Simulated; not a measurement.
# Al₂H₂ (triplet): correlated methods under varied settings at scale of all distances = 1.000

What do other methods and options give for Al₂H₂ (triplet) at this geometry, and how long do they take?

Program: an electronic-structure code, Gaussian basis. Level of theory: the settings change from run to run. These are calculated values, not measurements.

17 further runs of the same task are left out: 12 that didn't finish, 5 set aside as unsound or not needed.

## (1) The system

The geometry derives from a PBE0/def2-TZVP stationary point (not a proven minimum). All distances are scaled together.

4 atoms, charge 0, spin multiplicity 3.

Atoms are counted from 1 here; the program's logs count them from 0.

Bond lengths: Al1–Al2 2.545 Å, Al1–H3 1.589 Å, Al1–H4 1.589 Å. Angles: Al2–Al1–H3 116.8°, Al2–Al1–H4 116.8°, H3–Al1–H4 126.5°.

Geometry (Å):

```xyz
4
Al2H2
Al    0.0000    0.0000   -1.2010
Al    0.0000    0.0000    1.3441
H     0.0000    1.4184   -1.9165
H     0.0000   -1.4184   -1.9165
```

## (2) NEVPT4(SD)(4,5)/6-31G

in.yaml reads:

```yaml
crystal:
  periodic: [false, false, false]
  atoms:
    - {symbol: Al, position_ang: [0.000000, 0.000000, -1.200958]}
    - {symbol: Al, position_ang: [0.000000, 0.000000, 1.344142]}
    - {symbol: H, position_ang: [0.000000, 1.418400, -1.916458]}
    - {symbol: H, position_ang: [0.000000, -1.418400, -1.916458]}
basis:
  gaussian: {orbitals: 6-31G}
magnetization: {spin_polarized: false, initial_magnetization: 2}
correlation: {method: fic_nevpt4_sd, electrons: outside_noble_gas, active_space: {window: {electrons: 4, orbitals: 5}}}
accuracy: high
scf: {lower_state_search: off}
```

The run is started by

```sh
dft run in.yaml --threads 1 --pin off --events-out ev --progress --plain --max-ram 2393MiB
```

What it wrote:

```text
Functional definition: HF
  name "HF"
  cite "Fock, Z. Phys. 61, 126 (1930) doi:10.1007/BF01340294"
  parent pbe
  exchange = exact_x
  correlation = 0
these checks for a lower state are left out or cut short: stability, starts, cluster_reference, orbital_swaps, neighbouring_geometries, increment
661 factors; integrals over basis functions are off by at most 2.5e-9 eV
mean field evaluation 1: about -13193.1245 eV, gradient 6.9e0 eV
mean field evaluation 2: about -13193.1330 eV, gradient 6.9e0 eV
mean field evaluation 4: about -13193.9704 eV, gradient 1.2e0 eV
mean field evaluation 8: about -13194.1038 eV, gradient 1.5e-1 eV
mean field evaluation 16: about -13194.1044 eV, gradient 1.6e-8 eV
mean field -13194.10444298 eV, -484.8743949944 hartree, gradient 1.6e-8 eV, S^2 2.000000; 0 other end points of the search recorded, 0 dependent functions left out
reference -13194.10444298 eV, -484.8743949944 hartree; 15, 13 occupied and 15, 17 virtual orbitals, 661 factors
state -13194.60375345 eV, -484.8927443157 hartree
state -13194.60375345 eV, -484.8927443157 hartree; corrected -13196.21793859 eV, -484.9520645255 hartree
state -13194.54995980 eV, -484.8907674356 hartree
state -13194.54995980 eV, -484.8907674356 hartree; corrected -13196.21833493 eV, -484.9520790907 hartree
state -13194.54995980 eV, -484.8907674356 hartree; corrected -13196.21833493 eV, -484.9520790907 hartree
WARN: the results are in doubt because another end's mean lies 0.054 eV lower, and its corrected mean 0.000 eV higher
Total energy: -13196.21833493 eV, -484.9520790907 hartree
In doubt: another end's mean lies 0.054 eV lower, and its corrected mean 0.000 eV higher
Checks for a lower state left out: stability, starts, cluster_reference, orbital_swaps, neighbouring_geometries, increment
```

Wall time 2 s (1 thread of Arm Neoverse V1, shared host).

From the report: 24 determinants; active occupations 1.96, 1.00, 0.99, 0.03, 0.02. The program marks this result as in doubt; its last lines say why.

## (3) NEVPT2(4,7)/6-31G

in.yaml, as its differences from that of step 2:

```diff
@@ -10,4 +10,2 @@
 magnetization: {spin_polarized: false, initial_magnetization: 2}
-correlation: {method: fic_nevpt4_sd, electrons: outside_noble_gas, active_space: {window: {electrons: 4, orbitals: 5}}}
-accuracy: high
-scf: {lower_state_search: off}
+correlation: {method: sc_nevpt2, electrons: outside_noble_gas, active_space: {window: {electrons: 4, orbitals: 7}, states: [{multiplicity: 3, weights: [1, 1, 1]}, {multiplicity: 5, weights: [1]}]}}
```

Launched as before.

What it wrote (excerpt; [...] marks lines left out):

```text
Functional definition: HF
  name "HF"
  cite "Fock, Z. Phys. 61, 126 (1930) doi:10.1007/BF01340294"
  parent pbe
[...]
613 factors; integrals over basis functions are off by at most 1.4e-7 eV
[...]
mean field -13194.10444295 eV, -484.8743949931 hartree, gradient 1.4e-6 eV, S^2 2.000000; 6 other end points of the search recorded, 0 dependent functions left out
reference -13194.10444295 eV, -484.8743949931 hartree; 15, 13 occupied and 15, 17 virtual orbitals, 613 factors
state -13194.78266639 eV, -484.8993192450 hartree
state -13194.12597183 eV, -484.8751861648 hartree
state -13192.93949324 eV, -484.8315838811 hartree
state -13194.78266639 eV, -484.8993192450 hartree; corrected -13195.86444082 eV, -484.9390737219 hartree
state -13194.12597183 eV, -484.8751861648 hartree; corrected -13195.16702766 eV, -484.9134442612 hartree
state -13192.93949324 eV, -484.8315838811 hartree; corrected -13194.03313232 eV, -484.8717743759 hartree
state -13191.30962649 eV, -484.7716873826 hartree
state -13191.30962649 eV, -484.7716873826 hartree; corrected -13192.29882360 eV, -484.8080397060 hartree
Total energy: -13194.34085610 eV, -484.8830830163 hartree
```

Wall time 3.6 s (1 thread of Arm Neoverse V1, shared host).

From the report: 108 determinants; active occupations (of the averaged states) 1.69, 0.77, 0.75, 0.74, 0.02, 0.02, 0.01.

## (4) CCSD(T) on ROHF/6-31G

in.yaml, as its differences from that of step 3:

```diff
@@ -10,2 +10,4 @@
 magnetization: {spin_polarized: false, initial_magnetization: 2}
-correlation: {method: sc_nevpt2, electrons: outside_noble_gas, active_space: {window: {electrons: 4, orbitals: 7}, states: [{multiplicity: 3, weights: [1, 1, 1]}, {multiplicity: 5, weights: [1]}]}}
+correlation: {method: ccsd_t, electrons: all}
+scf: {lower_state_search: off}
+output: {forces: true}
```

The command is unchanged.

What it wrote (excerpt; [...] marks lines left out):

```text
Functional definition: HF
  name "HF"
  cite "Fock, Z. Phys. 61, 126 (1930) doi:10.1007/BF01340294"
  parent pbe
[...]
340 factors; integrals over basis functions are off by at most 1.5e-4 eV
[...]
mean field -13194.10432939 eV, -484.8743908199 hartree, gradient 1.1e-6 eV, S^2 2.000000; 0 other end points of the search recorded, 0 dependent functions left out
reference -13194.10432939 eV, -484.8743908199 hartree; 15, 13 occupied and 15, 17 virtual orbitals, 340 factors
second order -1.62980756 eV of doubles, -0.01961564 eV of singles
cycle   1  -2.04712502 eV  change   -4.0e-1 eV  update   7.4e-2
[...]
cycle  14  -2.34896263 eV  change    2.2e-8 eV  update   2.3e-7
perturbative correction -0.05690763 eV, -0.0020913167 hartree
[...]
Total energy: -13196.51019964 eV, -484.9628049209 hartree
Atom 0 at     0.000000     0.000000    -1.200958 Å, force     0.000000     0.000000     0.073274 eV/Å
Atom 1 at     0.000000     0.000000     1.344142 Å, force     0.000000    -0.000000     0.378335 eV/Å
Atom 2 at     0.000000     1.418400    -1.916458 Å, force     0.000000     0.447467    -0.225805 eV/Å
Atom 3 at     0.000000    -1.418400    -1.916458 Å, force     0.000000    -0.447467    -0.225805 eV/Å
Dipole moment:    -0.000000     0.000000     0.302785 e Å
Checks for a lower state left out: starts, cluster_reference, orbital_swaps, neighbouring_geometries, increment
```

Wall time 4.1 s (1 thread of Arm Neoverse V1, shared host).

From the report: correlation -2.4059 eV; T1 0.024; largest double amplitude 0.09.

## (5) BCCD on ROHF/6-31G*

in.yaml, as its differences from that of step 4:

```diff
@@ -8,6 +8,6 @@
 basis:
-  gaussian: {orbitals: 6-31G}
+  gaussian: {orbitals: "6-31G*"}
 magnetization: {spin_polarized: false, initial_magnetization: 2}
-correlation: {method: ccsd_t, electrons: all}
-scf: {lower_state_search: off}
-output: {forces: true}
+correlation: {method: bccd, electrons: valence}
+accuracy: high
+scf: {omitted_lower_state_checks: [cluster_reference]}
```

The command is unchanged.

What it wrote (excerpt; [...] marks lines left out):

```text
Functional definition: HF
  name "HF"
  cite "Fock, Z. Phys. 61, 126 (1930) doi:10.1007/BF01340294"
  parent pbe
[...]
783 factors; integrals over basis functions are off by at most 3.7e-9 eV
[...]
mean field -13194.81681236 eV, -484.9005740861 hartree, gradient 9.4e-8 eV, S^2 2.000000; 6 other end points of the search recorded, 0 dependent functions left out
10 core orbitals not correlated: weight in the atoms' cores, before any rotation towards them, 1.000 or more for the frozen orbitals, at most 0.000 for the correlated occupied ones
reference -13194.81681236 eV, -484.9005740861 hartree; 5, 3 occupied and 27, 29 virtual orbitals, 783 factors
second order -2.21643935 eV of doubles, -0.03865386 eV of singles
cycle   1  -2.78314933 eV  change   -5.3e-1 eV  update   7.7e-2
[...]
cycle  24  -3.07530591 eV  change  -7.2e-12 eV  update  8.5e-10
Total energy: -13197.89211827 eV, -485.0135894937 hartree
Checks for a lower state left out: cluster_reference
```

Wall time 1.8 s (1 thread of Arm Neoverse V1, shared host).

From the report: correlation -3.0753 eV; largest double amplitude 0.08.

## (6) CCSDT(Q) on ROHF/6-31G

in.yaml, as its differences from that of step 5:

```diff
@@ -8,6 +8,6 @@
 basis:
-  gaussian: {orbitals: "6-31G*"}
+  gaussian: {orbitals: 6-31G}
 magnetization: {spin_polarized: false, initial_magnetization: 2}
-correlation: {method: bccd, electrons: valence}
-accuracy: high
-scf: {omitted_lower_state_checks: [cluster_reference]}
+correlation: {method: ccsdt_q, electrons: valence}
+scf: {lower_state_search: full}
+output: {forces: true}
```

Same command.

What it wrote (excerpt; [...] marks lines left out):

```text
Functional definition: HF
  name "HF"
  cite "Fock, Z. Phys. 61, 126 (1930) doi:10.1007/BF01340294"
  parent pbe
[...]
613 factors; integrals over basis functions are off by at most 1.4e-7 eV
[...]
mean field -13194.10444295 eV, -484.8743949931 hartree, gradient 1.4e-6 eV, S^2 2.000000; 14 other end points of the search recorded, 0 dependent functions left out
[...]
determinant -13194.10444295 eV, -484.8743949931 hartree, with singles and doubles -13196.28407158 eV, -484.9544948680 hartree
determinant -13193.61867113 eV, -484.8565432082 hartree, with singles and doubles -13195.57777764 eV, -484.9285390444 hartree
determinant -13192.03187864 eV, -484.7982296598 hartree, with singles and doubles -13194.46716329 eV, -484.8877247200 hartree
determinant -13191.30573794 eV, -484.7715444812 hartree, with singles and doubles -13193.88053639 eV, -484.8661665788 hartree
[...]
10 core orbitals not correlated: weight in the atoms' cores, before any rotation towards them, 1.000 or more for the frozen orbitals, at most 0.000 for the correlated occupied ones
reference -13194.10444295 eV, -484.8743949931 hartree; 5, 3 occupied and 15, 17 virtual orbitals, 613 factors
second order -1.44867180 eV of doubles, -0.01948927 eV of singles
cycle   1  -1.87687991 eV  change   -4.1e-1 eV  update   7.7e-2
[...]
cycle  17  -2.25402932 eV  change   -2.0e-8 eV  update   1.6e-7
perturbative correction -0.00274478 eV, -0.0001008689 hartree
[...]
Total energy: -13196.36121705 eV, -484.9573299118 hartree
Atom 0 at     0.000000     0.000000    -1.200958 Å, force    -0.000000    -0.000000     0.067323 eV/Å
Atom 1 at     0.000000     0.000000     1.344142 Å, force    -0.000000    -0.000000     0.400315 eV/Å
Atom 2 at     0.000000     1.418400    -1.916458 Å, force     0.000000     0.455765    -0.233819 eV/Å
Atom 3 at     0.000000    -1.418400    -1.916458 Å, force    -0.000000    -0.455765    -0.233819 eV/Å
Dipole moment:    -0.000000     0.000000     0.302695 e Å
```

Wall time 14 s (1 thread of Arm Neoverse V1, shared host).

From the report: correlation -2.2568 eV; T1 0.048; largest double amplitude 0.10.

## (7) CASSCF(6,7)/def2-SVP

in.yaml, as its differences from that of step 6:

```diff
@@ -8,6 +8,5 @@
 basis:
-  gaussian: {orbitals: 6-31G}
+  gaussian: {orbitals: def2-SVP}
 magnetization: {spin_polarized: false, initial_magnetization: 2}
-correlation: {method: ccsdt_q, electrons: valence}
-scf: {lower_state_search: full}
-output: {forces: true}
+correlation: {active_space: {window: {electrons: 6, orbitals: 7}}}
+accuracy: high
```

Same command.

What it wrote (excerpt; [...] marks lines left out):

```text
Functional definition: HF
  name "HF"
  cite "Fock, Z. Phys. 61, 126 (1930) doi:10.1007/BF01340294"
  parent pbe
[...]
847 factors; integrals over basis functions are off by at most 3.7e-9 eV
[...]
mean field -13191.28300757 eV, -484.7707091556 hartree, gradient 2.5e-8 eV, S^2 2.000000; 6 other end points of the search recorded, 0 dependent functions left out
reference -13191.28300757 eV, -484.7707091556 hartree; 15, 13 occupied and 31, 33 virtual orbitals, 847 factors
state -13192.30567076 eV, -484.8082913346 hartree
[...]
Total energy: -13192.30567076 eV, -484.8082913346 hartree
```

Run time: 24 s. Hardware: 1 thread of Arm Neoverse V1, shared host.

From the report: 1,225 determinants; active occupations 1.98, 1.96, 1.00, 0.99, 0.03, 0.03, 0.02.

## (8) All runs side by side

Where basis and cores are those of an earlier FCI/6-31G run (-13196.3624 eV), and the state is the same kind, the miss against it is given. † marks a result that the program doubts.

| level | correlated | functions | energy (eV) | from FCI (meV) | time |
| --- | --- | --- | --- | --- | --- |
| NEVPT4(SD)(4,5)/6-31G † | outside noble gas | 30 | -13196.2183 | 144.0 | 2 s |
| NEVPT2(4,7)/6-31G (mean of several states) | outside noble gas | 30 | -13194.3409 |  | 3.6 s |
| CCSD(T) on ROHF/6-31G | all | 30 | -13196.5102 |  | 4.1 s |
| BCCD on ROHF/6-31G* | valence | 42 | -13197.8921 |  | 1.8 s |
| CCSDT(Q) on ROHF/6-31G | valence | 30 | -13196.3612 | 1.1 | 14 s |
| CASSCF(6,7)/def2-SVP |  | 46 | -13192.3057 |  | 24 s |

## (9) Results

| quantity | value |
| --- | --- |
| runs | 6 |
| quickest | BCCD on ROHF/6-31G*, 1.8 s |
| slowest | CASSCF(6,7)/def2-SVP, 24 s |

**Reading.** Total energies in different bases, with other cores or another treatment of relativity can't be set against each other. CASSCF(6,7)/def2-SVP took 13 times as long as BCCD on ROHF/6-31G*; the jobs differ in more than the method. Among the correlated runs with a miss given, it spans +1 to +144 meV.
